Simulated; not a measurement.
**Question.** InAs (zinc blende, space group No. 216) is relaxed with DFT-PBE with PAW potentials. What lattice parameters of the conventional cell result?

**Answer.** a = 6.186 Å.

**Question.** Is it a metal or does it have a gap at this level?

**Answer.** No gap at this level.

Measured, for comparison: gap (eV) 0.44 [E0, Γ; static lattice; as given in arXiv:2302.06325] against 0.00; a (Å) 6.047 [static lattice; 0 K; as given in Daniel Mejia-Rodriguez, S. B. Trickey, Physical review. B. (2018), arXiv:1807.09216] against 6.186. The calculation is for a static lattice.

Space group F-43m (zinc blende). The PBE relaxation kept the symmetry of its start. Scalar-relativistic: spin–orbit coupling is off unless named, which matters more the heavier the elements.

Potentials: the earlier of the program's two PAW sets.
